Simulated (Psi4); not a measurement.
# O3 (ozone): CCSD(T)/def2-SVP (Cholesky decomposition, cholesky tolerance 0.001, sweep point 6)

What is the vertical ionisation energy of O3 (ozone) at CCSD(T)/def2-SVP (Cholesky decomposition, cholesky tolerance 0.001, sweep point 6)? 

Program for the calculation: Psi4 1.11.

2 further runs of the same task are left out: 2 set aside as unsound or not needed.

**Experimental background.**

Q: Where does the antisymmetric stretch lie?
A: Infrared absorption in solid neon puts ν₃ at 1039 cm⁻¹ at 6.3 K [2] and at 1040.0 cm⁻¹ at 6.5 K [3]. Ozone formed when fragments of H₂O were deposited on a substrate at 10 K absorbs at 1040 cm⁻¹ [1]. These values agree within 1 cm⁻¹, although the surroundings differ.

Q: And the symmetric stretch?
A: A weak band at 1107 cm⁻¹, seen in neon at 6.3 K after laser vaporization of amorphous Mg₂SiO₄, is assigned to ν₁; the ν₁ + ν₃ combination was not seen [2].

Q: Can these bands be compared with harmonic frequencies?
A: Not directly. They are anharmonic fundamentals, and the harmonic values lie higher, by some 50 cm⁻¹ for ν₃ and 30 cm⁻¹ for ν₁.

Q: What are the rotational constants?
A: For gaseous ¹⁷O₃, high-resolution infrared spectra give A = 3.2955, B = 0.4154 and C = 0.3682 cm⁻¹ [4]. For ¹⁶O₃ the same paper quotes 3.5000, 0.4413 and 0.3909 cm⁻¹ from earlier work [4]. Both sets belong to the (001) state, with one quantum in ν₃, and so describe neither the ground state nor the equilibrium geometry. The heavier isotope accounts for the smaller constants of ¹⁷O₃.

Q: Where is the strong ultraviolet absorption?
A: The Hartley band was found at 257 nm in ozone ice, made at 22 K by irradiating a 1:1 mixture of solid O₂ and N₂ with 1 keV electrons [5]. This is a value for a molecular solid, not for the free molecule.

Sources

[1] "Water Formation through a Quantum Tunneling Surface Reaction, OH + H2, at 10 K" (2012, arXiv:1202.1035)
[2] "Cold condensation of dust in the ISM" (2015, arXiv:1502.00388)
[3] "Separate silicate and carbonaceous solids formed from mixed atomic and molecular species diffusing in neon ice" (2020, arXiv:2002.10728)
[4] "High Resolution Infrared Spectroscopy in Support of Ozone Atmospheric Monitoring and Validation of the Potential Energy Function" (2022, doi:10.3390/molecules27030911)
[5] "Vacuum ultraviolet photoabsorption spectroscopy of space-related ices: 1 keV electron irradiation of nitrogen- and oxygen-rich ices" (2020, arXiv:2008.01783)

The runs below aren't set against these values.

### 1 The system as given

O3 has 3 atoms, charge 0, and is taken as a singlet. SMILES: `O=[O+][O-]`. The shape is that of a PBE0-D4/def2-TZVP optimisation.

Bond lengths: O1–O2 1.238 Å, O2–O3 1.238 Å. Angles: O1–O2–O3 118.4°.

### 2 A single-point energy at CCSD(T)/def2-SVP (Cholesky decomposition, cholesky tolerance 0.001, sweep point 6)

Input file o3.dat:

```
memory 1600 mb

molecule m {
  O      0.848700    -0.535900     0.409500
  O     -0.228900    -0.317600    -0.159400
  O     -0.619800     0.853500    -0.250100
  symmetry c1
}

set {
  basis def2-SVP
  reference rhf
  puream true
  scf_type cd
  num_frozen_docc 3
  cholesky_tolerance 0.001
}

energy("ccsd(t)")
print_variables()
```

Started as:

```
$ psi4 o3.dat o3.out -n 1
```

o3.out:

```text
[...]
  Running in c1 symmetry.
[...]
  Nuclear repulsion =   70.641648328371076
[...]
  Multiplicity = 1
[...]
  Nalpha       = 12
  Nbeta        = 12
[...]
    Number of basis functions: 42
[...]
   @RHF iter   1:  -223.90245361037785   -3.76600e-01   1.60584e-02 ADIIS/DIIS
[...]
   @RHF iter  13:  -224.07019150977780   -1.98952e-12   4.46031e-09 DIIS
[...]
    Orbital Energies [Eh]
    ---------------------
    Doubly Occupied:
       1A    -20.911116     2A    -20.695795     3A    -20.695661
       4A     -1.780216     5A     -1.447476     6A     -1.060925
       7A     -0.851782     8A     -0.811892     9A     -0.808306
      10A     -0.568244    11A     -0.548279    12A     -0.492050
[...]
  @RHF Final Energy:  -224.07019150977780
   => Energetics <=
    Nuclear Repulsion Energy =             70.6416483283710761
    One-Electron Energy =                -448.0801946569600887
    Two-Electron Energy =                 153.3683548188112411
    Total Energy =                       -224.0701915097777999
[...]
 Multipole Moments:
 ------------------------------------------------------------------------------------
     Multipole            Electronic (a.u.)      Nuclear  (a.u.)        Total (a.u.)
 ------------------------------------------------------------------------------------
 L = 1.  Multiply by 2.5417464519 to convert [e a0] to [Debye]
 Dipole X            :         -0.2139184            0.0000000           -0.2139184
 Dipole Y            :         -0.2459680           -0.0000000           -0.2459680
 Dipole Z            :         -0.0000000            0.0000000           -0.0000000
 Magnitude           :                                                    0.3259775
[...]
      * MP2 total energy                      = -224.687270290944355
[...]
      * CCSD total energy                     = -224.668268858953724
[...]
      * CCSD(T) total energy                  = -224.698430453837290
[...]
```

Run time: 9.6 s. Hardware: 1 thread of AMD EPYC 7R43 (Zen 3), shared host; peak memory 0.2 GiB.

### 3 The doublet cation

Input file calc.inp:

```
memory 1600 MB

molecule {
  1 2
  O      0.848700    -0.535900     0.409500
  O     -0.228900    -0.317600    -0.159400
  O     -0.619800     0.853500    -0.250100
  symmetry c1
}

set globals {
  reference          uhf
  puream             true
  scf_type           cd
  num_frozen_docc    3
  cholesky_tolerance 0.001
  maxiter            150
}

e, wfn = energy('ccsd(t)/def2-SVP', return_wfn=True)
```

Started as:

```
$ psi4 calc.inp calc.out -n 1
```

calc.out:

```text
[...]
  Running in c1 symmetry.
[...]
  Nuclear repulsion =   70.641648328371076
[...]
  Multiplicity = 2
[...]
  Nalpha       = 12
  Nbeta        = 11
[...]
    Number of basis functions: 42
[...]
   @UHF iter   1:  -223.29110783138077    2.34746e-01   2.00688e-02 ADIIS/DIIS
[...]
   @UHF iter  31:  -223.57542509035369   -1.08002e-12   9.03644e-09 DIIS
[...]
   @S^2 Observed:                8.077722708E-01
[...]
    Orbital Energies [Eh]
    ---------------------
    Alpha Occupied:
       1A    -21.340159     2A    -21.147681     3A    -21.147540
       4A     -2.195398     5A     -1.876579     6A     -1.483096
       7A     -1.266099     8A     -1.226092     9A     -1.196698
      10A     -1.008811    11A     -1.004236    12A     -0.902210
    Alpha Virtual:
      13A     -0.424243    14A     -0.037329    15A      0.053459
      16A      0.531541    17A      0.665959    18A      0.705209
      19A      0.708318    20A      0.766797    21A      0.787463
      22A      0.852164    23A      0.872673    24A      0.894419
      25A      0.956940    26A      1.078049    27A      1.115213
[...]
  @UHF Final Energy:  -223.57542509035369
   => Energetics <=
    Nuclear Repulsion Energy =             70.6416483283710761
    One-Electron Energy =                -438.4571409449674775
    Two-Electron Energy =                 144.2400675262427399
    Total Energy =                       -223.5754250903536899
  UHF NO Occupations:
  HONO-2 :   10  A 1.9966583
  HONO-1 :   11  A 1.9771165
[...]
 Multipole Moments:
 ------------------------------------------------------------------------------------
     Multipole            Electronic (a.u.)      Nuclear  (a.u.)        Total (a.u.)
 ------------------------------------------------------------------------------------
 L = 1.  Multiply by 2.5417464519 to convert [e a0] to [Debye]
 Dipole X            :         -0.0750198            0.0000000           -0.0750198
 Dipole Y            :         -0.0862813           -0.0000000           -0.0862813
 Dipole Z            :          0.0000000            0.0000000            0.0000000
 Magnitude           :                                                    0.1143347
[...]
      * MP2 total energy                      = -224.251738446855541
[...]
      * CCSD total energy                     = -224.199271872590458
[...]
      * CCSD(T) total energy                     = -224.243150395539288
[...]
```

It took 15 s on 1 thread of AMD EPYC 7R43 (Zen 3), shared host; peak memory 0.2 GiB.

### 4 What came out

Level: CCSD(T)/def2-SVP (Cholesky decomposition, cholesky tolerance 0.001, sweep point 6), 3 core orbitals frozen.

```
                                                                  quantity          value
                                                  singlet O3: total energy  -224.69843 Eh
                           singlet O3: HOMO energy (Hartree–Fock orbitals)      -13.39 eV
                           singlet O3: LUMO energy (Hartree–Fock orbitals)       -0.85 eV
                         singlet O3: HOMO–LUMO gap (Hartree–Fock orbitals)       12.54 eV
                   singlet O3: correlation energy (3 core orbitals frozen)     -629.4 mEh
                                                singlet O3: (T) correction     -30.16 mEh
                                                 singlet O3: T1 diagnostic          0.024
                                              doublet cation: total energy  -224.24315 Eh
doublet cation: HOMO energy (Hartree–Fock orbitals) (highest over α and β)      -22.34 eV
 doublet cation: LUMO energy (Hartree–Fock orbitals) (lowest over α and β)      -12.00 eV
               doublet cation: correlation energy (3 core orbitals frozen)     -668.5 mEh
                                            doublet cation: (T) correction     -43.88 mEh
                         doublet cation: ⟨S²⟩ of the reference determinant          0.808
                                             doublet cation: T1 diagnostic          0.047
                        vertical ionisation energy (to the doublet cation)      12.389 eV
```

In words: Removing an electron at fixed nuclei costs 12.39 eV (1195 kJ/mol). The T1 diagnostic (singlet O3) of 0.024 is above the customary mark for such species, so a single reference may not serve. The triples (singlet O3) make up 4.8 % of the correlation energy. The T1 diagnostic (doublet cation) of 0.047 is above the customary mark for such species, so a single reference may not serve. The triples (doublet cation) make up 6.6 % of the correlation energy.
